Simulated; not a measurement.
# B₂H (quartet): one geometry, many settings at distance B1–B2 = 2.467 Å, part 2 of 2

Gaussian basis; the settings change from run to run.

## (7) CCSD on ROHF/STO-3G

in.yaml reads:

```yaml
crystal:
  periodic: [false, false, false]
  atoms:
    - {symbol: B, position_ang: [0.000000, 0.000000, 0.429584]}
    - {symbol: B, position_ang: [0.000000, 0.000000, -2.037416]}
    - {symbol: H, position_ang: [0.000000, 0.000000, 1.607831]}
basis:
  gaussian: {orbitals: STO-3G}
magnetization: {spin_polarized: false, initial_magnetization: 3}
correlation: {method: ccsd, electrons: outside_noble_gas, diis_vectors: 1}
output: {forces: true}
```

Command:

```
dft run in.yaml --threads 1 --pin off --events-out ev --progress --plain --max-ram 2393MiB
```

The log of the run (excerpt; [...] marks lines left out):

```text
Functional definition: HF
  name "HF"
  cite "Fock, Z. Phys. 61, 126 (1930) doi:10.1007/BF01340294"
  parent pbe
[...]
135 factors; integrals over basis functions are off by at most 1.5e-4 eV
[...]
mean field -1330.87280353 eV, -48.9086734316 hartree, gradient 1.3e-6 eV, S^2 3.750000; 17 other end points of the search recorded, 0 dependent functions left out
[...]
determinant -1330.87280353 eV, -48.9086734316 hartree, with singles and doubles -1332.89797184 eV, -48.9830969944 hartree
determinant -1330.69544799 eV, -48.9021557359 hartree, with singles and doubles -1332.60702355 eV, -48.9724048421 hartree
determinant -1329.69295957 eV, -48.8653149660 hartree, with singles and doubles -1330.79037781 eV, -48.9056443424 hartree
determinant -1329.52025186 eV, -48.8589680748 hartree, with singles and doubles -1331.21920640 eV, -48.9214035023 hartree
[...]
2 core orbitals not correlated: weight in the atoms' cores, before any rotation towards them, 1.000 or more for the frozen orbitals, at most 0.000 for the correlated occupied ones
reference -1330.87280353 eV, -48.9086734316 hartree; 5, 2 occupied and 4, 7 virtual orbitals, 135 factors
second order -0.91286684 eV of doubles, -0.04506626 eV of singles
cycle   1  -2.09217429 eV  change   -3.6e-7 eV  update   4.1e-6
[...]
cycle  12  -2.09214797 eV  change    1.9e-7 eV  update   1.7e-7
WARN: the results are in doubt because among natural orbitals full CI differs from the method by -0.173 eV
[...]
Total energy: -1332.96495150 eV, -48.9855584515 hartree
Atom 0 at     0.000000     0.000000     0.429584 Å, force    -0.000000     0.000000    -3.221278 eV/Å
Atom 1 at     0.000000     0.000000    -2.037416 Å, force     0.000000     0.000000     3.137413 eV/Å
Atom 2 at     0.000000     0.000000     1.607831 Å, force     0.000000    -0.000000     0.083865 eV/Å
Dipole moment:     0.000000    -0.000000    -0.107956 e Å
In doubt: among natural orbitals full CI differs from the method by -0.173 eV
```

Run time: 0.69 s. Hardware: 1 thread of Arm Neoverse V1, shared host.

From the report: correlation -2.0921 eV; T1 0.083; largest double amplitude 0.33. Mind the lines of doubt at the end of the log.

## (8) MRCISD+Q(5,5)/6-31G*

in.yaml reads:

```yaml
crystal:
  periodic: [false, false, false]
  atoms:
    - {symbol: B, position_ang: [0.000000, 0.000000, 0.429584]}
    - {symbol: B, position_ang: [0.000000, 0.000000, -2.037416]}
    - {symbol: H, position_ang: [0.000000, 0.000000, 1.607831]}
basis:
  gaussian: {orbitals: "6-31G*"}
magnetization: {spin_polarized: false, initial_magnetization: 3}
correlation: {method: fic_mrcisd_q, electrons: outside_noble_gas, active_space: {window: {electrons: 5, orbitals: 5}}}
accuracy: high
```

Launched as before.

The log of the run (excerpt; [...] marks lines left out):

```text
Functional definition: HF
  name "HF"
  cite "Fock, Z. Phys. 61, 126 (1930) doi:10.1007/BF01340294"
  parent pbe
[...]
596 factors; integrals over basis functions are off by at most 2.8e-9 eV
[...]
mean field -1350.61753681 eV, -49.6342789962 hartree, gradient 2.7e-8 eV, S^2 3.750000; 12 other end points of the search recorded, 0 dependent functions left out
reference -1350.61753681 eV, -49.6342789962 hartree; 7, 4 occupied and 25, 28 virtual orbitals, 596 factors
state -1351.38271721 eV, -49.6623988574 hartree
contracted CI cycle   1: correlation 0.00000000 eV, 0.0000000000 hartree, residual 1.12e1 eV
contracted CI cycle   2: correlation -2.29878944 eV, -0.0844789537 hartree, residual 2.37e0 eV
contracted CI cycle   3: correlation -2.45433762 eV, -0.0901952438 hartree, residual 1.08e0 eV
contracted CI cycle   4: correlation -2.49384953 eV, -0.0916472797 hartree, residual 5.75e-1 eV
[...]
contracted CI cycle  17: correlation -2.52027626 eV, -0.0926184442 hartree, residual 7.85e-5 eV
contracted CI cycle  18: correlation -2.52027626 eV, -0.0926184442 hartree, residual 6.37e-5 eV
contracted CI cycle  19: correlation -2.52027626 eV, -0.0926184442 hartree, residual 5.05e-5 eV
contracted CI cycle  20: correlation -2.52027626 eV, -0.0926184442 hartree, residual 2.57e-5 eV
contracted CI cycle  21: correlation -2.52027626 eV, -0.0926184442 hartree, residual 1.02e-5 eV
contracted CI cycle  22: correlation -2.52027626 eV, -0.0926184442 hartree, residual 3.87e-6 eV
contracted CI cycle  23: correlation -2.52027626 eV, -0.0926184442 hartree, residual 1.50e-6 eV
contracted CI cycle  24: correlation -2.52027626 eV, -0.0926184442 hartree, residual 5.58e-7 eV
contracted CI cycle  25: correlation -2.52027626 eV, -0.0926184442 hartree, residual 1.96e-7 eV
state -1351.38271721 eV, -49.6623988574 hartree; corrected -1354.18547566 eV, -49.7653983306 hartree
Total energy: -1354.18547566 eV, -49.7653983306 hartree
```

Wall time 1.9 s (1 thread of Arm Neoverse V1, shared host).

From the report: 13 determinants; active occupations 1.91, 1.00, 1.00, 1.00, 0.09.

## (9) MP2 on UHF/6-31++G**

in.yaml reads:

```yaml
crystal:
  periodic: [false, false, false]
  atoms:
    - {symbol: B, position_ang: [0.000000, 0.000000, 0.429584]}
    - {symbol: B, position_ang: [0.000000, 0.000000, -2.037416]}
    - {symbol: H, position_ang: [0.000000, 0.000000, 1.607831]}
basis:
  gaussian: {orbitals: "6-31++G**"}
magnetization: {spin_polarized: true, initial_magnetization: 3}
correlation: {method: mp2, electrons: outside_noble_gas}
```

Same command.

The log of the run (excerpt; [...] marks lines left out):

```text
Functional definition: HF
  name "HF"
  cite "Fock, Z. Phys. 61, 126 (1930) doi:10.1007/BF01340294"
  parent pbe
[...]
385 factors; integrals over basis functions are off by at most 1.4e-3 eV
[...]
mean field -1351.11838974 eV, -49.6526850022 hartree, gradient 2.5e-6 eV, S^2 3.853378; 9 other end points of the search recorded, 0 dependent functions left out
2 core orbitals not correlated: weight in the atoms' cores, before any rotation towards them, 1.000 or more for the frozen orbitals, at most 0.000 for the correlated occupied ones
reference -1351.11838974 eV, -49.6526850022 hartree; 5, 2 occupied and 37, 40 virtual orbitals, 385 factors
second order -2.24940649 eV of doubles, -0.00000000 eV of singles
Total energy: -1353.36779623 eV, -49.7353491658 hartree
```

Wall time 0.45 s (1 thread of Arm Neoverse V1, shared host).

From the report: ⟨S²⟩ of the determinant 3.853 (pure quartet: 3.75).

## (10) MRCISD+Q(7,6)/def2-SVP

in.yaml reads:

```yaml
crystal:
  periodic: [false, false, false]
  atoms:
    - {symbol: B, position_ang: [0.000000, 0.000000, 0.429584]}
    - {symbol: B, position_ang: [0.000000, 0.000000, -2.037416]}
    - {symbol: H, position_ang: [0.000000, 0.000000, 1.607831]}
basis:
  gaussian: {orbitals: def2-SVP}
magnetization: {spin_polarized: false, initial_magnetization: 3}
correlation: {method: fic_mrcisd_q, electrons: outside_noble_gas, active_space: {window: {electrons: 7, orbitals: 6}}}
```

Launched as before.

The log of the run (excerpt; [...] marks lines left out):

```text
Functional definition: HF
  name "HF"
  cite "Fock, Z. Phys. 61, 126 (1930) doi:10.1007/BF01340294"
  parent pbe
[...]
341 factors; integrals over basis functions are off by at most 1.0e-3 eV
[...]
mean field -1349.52707766 eV, -49.5942053618 hartree, gradient 1.6e-6 eV, S^2 3.750000; 14 other end points of the search recorded, 0 dependent functions left out
reference -1349.52707766 eV, -49.5942053618 hartree; 7, 4 occupied and 26, 29 virtual orbitals, 341 factors
state -1350.35139366 eV, -49.6244984159 hartree
contracted CI cycle   1: correlation 0.00000000 eV, 0.0000000000 hartree, residual 1.14e1 eV
contracted CI cycle   2: correlation -2.47381763 eV, -0.0909111211 hartree, residual 2.49e0 eV
contracted CI cycle   3: correlation -2.63947631 eV, -0.0969989653 hartree, residual 9.92e-1 eV
contracted CI cycle   4: correlation -2.67536841 eV, -0.0983179757 hartree, residual 5.50e-1 eV
[...]
contracted CI cycle   6: correlation -2.69416212 eV, -0.0990086318 hartree, residual 3.10e-1 eV
contracted CI cycle   7: correlation -2.69819846 eV, -0.0991569643 hartree, residual 1.80e-1 eV
contracted CI cycle   8: correlation -2.69914084 eV, -0.0991915962 hartree, residual 6.55e-2 eV
contracted CI cycle   9: correlation -2.69925529 eV, -0.0991958021 hartree, residual 2.36e-2 eV
contracted CI cycle  10: correlation -2.69927308 eV, -0.0991964561 hartree, residual 1.09e-2 eV
contracted CI cycle  11: correlation -2.69927700 eV, -0.0991966000 hartree, residual 4.87e-3 eV
contracted CI cycle  12: correlation -2.69927758 eV, -0.0991966213 hartree, residual 1.68e-3 eV
contracted CI cycle  13: correlation -2.69927764 eV, -0.0991966237 hartree, residual 5.55e-4 eV
contracted CI cycle  14: correlation -2.69927765 eV, -0.0991966241 hartree, residual 2.28e-4 eV
state -1350.35139366 eV, -49.6244984159 hartree; corrected -1353.35833086 eV, -49.7350013197 hartree
Total energy: -1353.35833086 eV, -49.7350013197 hartree
```

Wall time 1.3 s (1 thread of Arm Neoverse V1, shared host).

From the report: 44 determinants; active occupations 2.00, 1.91, 1.00, 1.00, 1.00, 0.09.

## (11) The runs in one table

 † marks a result that the program doubts.

| level | correlated | functions | energy (eV) | time |
| --- | --- | --- | --- | --- |
| CISD/6-31++G** | valence | 44 | -1354.2419 | 4.5 s |
| CCSDT(Q)/B on ROHF/def2-SVP † | outside noble gas | 33 | -1353.6272 | 8.5 s |
| CISD/STO-3G | outside noble gas | 11 | -1332.8360 | 0.18 s |
| MRCISD+Q(3,6)/cc-pVDZ (lowest root of an average) | valence | 33 | -1355.1228 | 1.8 s |
| CCSDT(Q)/B on UHF/def2-SVP | valence | 33 | -1353.6385 | 11 s |
| CCSD on ROHF/STO-3G † | outside noble gas | 11 | -1332.9650 | 0.69 s |
| MRCISD+Q(5,5)/6-31G* | outside noble gas | 32 | -1354.1855 | 1.9 s |
| MP2 on UHF/6-31++G** | outside noble gas | 44 | -1353.3678 | 0.45 s |
| MRCISD+Q(7,6)/def2-SVP | outside noble gas | 33 | -1353.3583 | 1.3 s |

## (12) Summary of results

What follows sums up all 2 parts.

```
quantity                             value
    runs                                 9
quickest               CISD/STO-3G, 0.18 s
 slowest  CCSDT(Q)/B on UHF/def2-SVP, 11 s
```

**Reading.** Total energies in different bases, with other cores or another treatment of relativity can't be set against each other. CCSDT(Q)/B on UHF/def2-SVP took 58 times as long as CISD/STO-3G; the jobs differ in more than the method.
